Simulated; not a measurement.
# B2Si (triplet): one geometry, many settings

Aim: run B2Si (triplet) at one geometry under a spread of methods and options, and see what each costs and gives.

Method: the settings change from run to run; program: unnamed code, Gaussian basis.

23 further runs of the same task are left out: 12 that didn't finish, 11 set aside as unsound or not needed. Runs told in other sessions of the task aren't counted.

### 1 The geometry

The geometry is a PBE0/def2-TZVP stationary point (not a proven minimum).

3 atoms, charge 0, spin multiplicity 3.

Atoms are counted from 1 here; the program's logs count them from 0.

Bond lengths: B1–B2 1.543 Å, B2–Si3 1.871 Å. Angles: B1–B2–Si3 180.0°.

### 2 CCSD on ROHF/cc-pVDZ

File in.yaml:

```yaml
crystal:
  periodic: [false, false, false]
  atoms:
    - {symbol: B, position_ang: [0.000000, 0.000000, -1.652467]}
    - {symbol: B, position_ang: [0.000000, 0.000000, -0.109467]}
    - {symbol: Si, position_ang: [0.000000, 0.000000, 1.761933]}
basis:
  gaussian: {orbitals: cc-pVDZ}
magnetization: {spin_polarized: false, initial_magnetization: 2}
correlation: {method: ccsd, electrons: all}
accuracy: high
```

Run with:

```bash
$ dft run in.yaml --threads 1 --pin off --events-out ev --progress --plain --max-ram 2393MiB
```

Log, shortened:

```text
Functional definition: HF
  name "HF"
  cite "Fock, Z. Phys. 61, 126 (1930) doi:10.1007/BF01340294"
  parent pbe
[...]
897 factors; integrals over basis functions are off by at most 3.4e-9 eV
[...]
mean field -9199.29540410 eV, -338.0678705943 hartree, gradient 1.9e-8 eV, S^2 2.000000; 16 other end points of the search recorded, 0 dependent functions left out
[...]
determinant -9199.29540410 eV, -338.0678705943 hartree, with singles and doubles -9205.80849531 eV, -338.3072222817 hartree
determinant -9198.69619281 eV, -338.0458499857 hartree, with singles and doubles -9204.95190462 eV, -338.2757431543 hartree
determinant -9197.55164080 eV, -338.0037884748 hartree, with singles and doubles -9203.73673513 eV, -338.2310864991 hartree
determinant -9197.17494508 eV, -337.9899451626 hartree, with singles and doubles -9204.37977206 eV, -338.2547176705 hartree
determinant -9196.67056233 eV, -337.9714094386 hartree, with singles and doubles -9203.45540428 eV, -338.2207477812 hartree
determinant -9196.45629031 eV, -337.9635350870 hartree, with singles and doubles -9202.50729437 eV, -338.1859053845 hartree
determinant -9196.33844136 eV, -337.9592042180 hartree, with singles and doubles -9203.47140603 eV, -338.2213358346 hartree
determinant -9195.92987011 eV, -337.9441895015 hartree, with singles and doubles -9203.14437131 eV, -338.2093175304 hartree
unrestricted determinant -9199.99917496 eV, -338.0937336964 hartree, S^2 2.8535
reference -9199.29540410 eV, -338.0678705943 hartree; 13, 11 occupied and 33, 35 virtual orbitals, 897 factors
second order -5.39496020 eV of doubles, -0.04348041 eV of singles
cycle   1  -6.51316737 eV  change   -7.6e-5 eV  update   6.3e-3
[...]
cycle  28  -6.52262913 eV  change  -3.1e-10 eV  update   2.8e-9
WARN: the results are in doubt because among natural orbitals full CI differs from the method by -0.124 eV
Total energy: -9205.81803323 eV, -338.3075727937 hartree
In doubt: among natural orbitals full CI differs from the method by -0.124 eV
```

Wall time 32 s (1 thread of Arm Neoverse V1, shared host).

From the report: correlation -6.5226 eV; T1 0.044; largest double amplitude 0.15. Mind the lines of doubt at the end of the log.

### 3 CCSDT(Q)/B on ROHF/6-31G

in.yaml, as its differences from that of step 2:

```diff
@@ -7,5 +7,5 @@
 basis:
-  gaussian: {orbitals: cc-pVDZ}
+  gaussian: {orbitals: 6-31G}
 magnetization: {spin_polarized: false, initial_magnetization: 2}
-correlation: {method: ccsd, electrons: all}
-accuracy: high
+correlation: {method: ccsdt_q_b, electrons: outside_noble_gas}
+output: {forces: true}
```

Launched as before.

Log, shortened:

```text
Functional definition: HF
  name "HF"
  cite "Fock, Z. Phys. 61, 126 (1930) doi:10.1007/BF01340294"
  parent pbe
[...]
642 factors; integrals over basis functions are off by at most 1.6e-7 eV
[...]
mean field -9197.98285818 eV, -338.0196354212 hartree, gradient 2.1e-6 eV, S^2 2.000000; 16 other end points of the search recorded, 0 dependent functions left out
[...]
determinant -9197.98285818 eV, -338.0196354212 hartree, with singles and doubles -9202.20645033 eV, -338.1748495701 hartree
determinant -9197.12234311 eV, -337.9880120759 hartree, with singles and doubles -9201.01276214 eV, -338.1309823383 hartree
determinant -9196.22661367 eV, -337.9550946262 hartree, with singles and doubles -9200.00020307 eV, -338.0937714789 hartree
determinant -9196.02687816 eV, -337.9477544815 hartree, with singles and doubles -9201.18240299 eV, -338.1372165246 hartree
[...]
unrestricted determinant -9198.65219256 eV, -338.0442330063 hartree, S^2 2.7293
7 core orbitals not correlated: weight in the atoms' cores, before any rotation towards them, 1.000 or more for the frozen orbitals, at most 0.000 for the correlated occupied ones
reference -9197.98285818 eV, -338.0196354212 hartree; 6, 4 occupied and 18, 20 virtual orbitals, 642 factors
second order -3.31544641 eV of doubles, -0.02264875 eV of singles
cycle   1  -3.75955250 eV  change   -4.2e-1 eV  update   1.3e-1
[...]
cycle  33  -4.59936284 eV  change    2.5e-7 eV  update   4.9e-7
perturbative correction -0.02934617 eV, -0.0010784518 hartree
[...]
Total energy: -9202.61156718 eV, -338.1897373399 hartree
Atom 0 at     0.000000     0.000000    -1.652467 Å, force     0.000000    -0.000000    -1.129721 eV/Å
Atom 1 at     0.000000     0.000000    -0.109467 Å, force    -0.000000     0.000000    -0.159960 eV/Å
Atom 2 at     0.000000     0.000000     1.761933 Å, force    -0.000000     0.000000     1.289682 eV/Å
Dipole moment:     0.000000     0.000000    -0.100997 e Å
```

Wall time 56 s (1 thread of Arm Neoverse V1, shared host); peak memory 0.41 GiB.

From the report: correlation -4.6287 eV; T1 0.072; largest double amplitude 0.21.

### 4 CISD/STO-3G

in.yaml, as its differences from that of step 3:

```diff
@@ -7,5 +7,6 @@
 basis:
-  gaussian: {orbitals: 6-31G}
+  gaussian: {orbitals: STO-3G}
 magnetization: {spin_polarized: false, initial_magnetization: 2}
-correlation: {method: ccsdt_q_b, electrons: outside_noble_gas}
+correlation: {active_space: {ras: {orbitals: [4, 2, 6], electrons: 10, max_holes: 2, max_particles: 2}, fixed_orbitals: true}}
+accuracy: high
 output: {forces: true}
```

Launched as before.

Log, shortened:

```text
Functional definition: HF
  name "HF"
  cite "Fock, Z. Phys. 61, 126 (1930) doi:10.1007/BF01340294"
  parent pbe
[...]
324 factors; integrals over basis functions are off by at most 1.4e-8 eV
[...]
mean field -9088.97562893 eV, -334.0136936341 hartree, gradient 2.4e-8 eV, S^2 2.000000; 7 other end points of the search recorded, 0 dependent functions left out
reference -9088.97562893 eV, -334.0136936341 hartree; 13, 11 occupied and 6, 8 virtual orbitals, 324 factors
state -9092.82936336 eV, -334.1553157624 hartree
[...]
Total energy: -9092.82936336 eV, -334.1553157624 hartree
Atom 0 at     0.000000     0.000000    -1.652467 Å, force     0.000000     0.000000     2.449202 eV/Å
Atom 1 at     0.000000     0.000000    -0.109467 Å, force     0.000000    -0.000000    -0.892410 eV/Å
Atom 2 at     0.000000     0.000000     1.761933 Å, force    -0.000000     0.000000    -1.556792 eV/Å
Dipole moment:     0.000000     0.000000     0.144609 e Å
```

It took 1.1 s on 1 thread of Arm Neoverse V1, shared host.

From the report: 1,446 determinants.

### 5 CCSD(T) on UHF/6-31++G**

File in.yaml:

```yaml
crystal:
  periodic: [false, false, false]
  atoms:
    - {symbol: B, position_ang: [0.000000, 0.000000, -1.652467]}
    - {symbol: B, position_ang: [0.000000, 0.000000, -0.109467]}
    - {symbol: Si, position_ang: [0.000000, 0.000000, 1.761933]}
basis:
  gaussian: {orbitals: "6-31++G**"}
magnetization: {spin_polarized: true, initial_magnetization: 2}
correlation: {method: ccsd_t, electrons: outside_noble_gas}
accuracy: high
output: {forces: true}
```

Launched as before.

Log, shortened:

```text
Functional definition: HF
  name "HF"
  cite "Fock, Z. Phys. 61, 126 (1930) doi:10.1007/BF01340294"
  parent pbe
[...]
1025 factors; integrals over basis functions are off by at most 3.8e-9 eV
[...]
mean field -9199.46020750 eV, -338.0739270075 hartree, gradient 3.7e-8 eV, S^2 2.812028; 39 other end points of the search recorded, 0 dependent functions left out
determinant -9199.46020750 eV, -338.0739270075 hartree, with singles and doubles -9204.95207833 eV, -338.2757495378 hartree
determinant -9198.85131084 eV, -338.0515504679 hartree, with singles and doubles -9204.82175780 eV, -338.2709603467 hartree
determinant -9198.82286575 eV, -338.0505051303 hartree, with singles and doubles -9204.47584500 eV, -338.2582482858 hartree
determinant -9198.81758336 eV, -338.0503110060 hartree, with singles and doubles -9204.85626663 eV, -338.2722285232 hartree
[...]
7 core orbitals not correlated: weight in the atoms' cores, before any rotation towards them, 1.000 or more for the frozen orbitals, at most 0.000 for the correlated occupied ones
reference -9199.45793547 eV, -338.0738435118 hartree; 6, 4 occupied and 48, 50 virtual orbitals, 1025 factors
second order -4.34848933 eV of doubles, -0.00000000 eV of singles
cycle   1  -5.55130012 eV  change   -4.4e-7 eV  update   2.7e-6
[...]
cycle  30  -5.55129715 eV  change  -5.6e-11 eV  update  9.2e-10
perturbative correction -0.34176251 eV, -0.0125595407 hartree
[...]
Total energy: -9205.35099513 eV, -338.2904094599 hartree
Atom 0 at     0.000000     0.000000    -1.652467 Å, force    -0.000000    -0.000000    -0.422787 eV/Å
Atom 1 at     0.000000     0.000000    -0.109467 Å, force     0.000000     0.000000     0.263066 eV/Å
Atom 2 at     0.000000     0.000000     1.761933 Å, force    -0.000000    -0.000000     0.159721 eV/Å
Dipole moment:     0.000000    -0.000000     0.068199 e Å
```

Run time: 1.7 min. Hardware: 1 thread of Arm Neoverse V1, shared host; peak memory 0.4 GiB.

From the report: ⟨S²⟩ of the determinant 2.750 (pure triplet: 2.00); correlation -5.8931 eV; T1 0.075; largest double amplitude 0.11. The determinant of CCSD(T) (⟨S²⟩ 2.75) is far from a pure spin state, so its energy mixes those of several spin states; high orders of coupled cluster remove much of that, low ones don't.

### 6 All runs side by side

 † marks a result that the program doubts.

```
                   level         correlated  functions  energy (eV)     time
  CCSD on ROHF/cc-pVDZ †                all         46   -9205.8180     32 s
CCSDT(Q)/B on ROHF/6-31G  outside noble gas         31   -9202.6116     56 s
             CISD/STO-3G  outside noble gas         19   -9092.8294    1.1 s
CCSD(T) on UHF/6-31++G**  outside noble gas         61   -9205.3510  1.7 min
```

### 7 Outcome

```
quantity                              value
    runs                                  4
quickest                 CISD/STO-3G, 1.1 s
 slowest  CCSD(T) on UHF/6-31++G**, 1.7 min
```

What this shows: Total energies in different bases, with other cores or another treatment of relativity can't be set against each other. CCSD(T) on UHF/6-31++G** took 88 times as long as CISD/STO-3G; the jobs differ in more than the method.
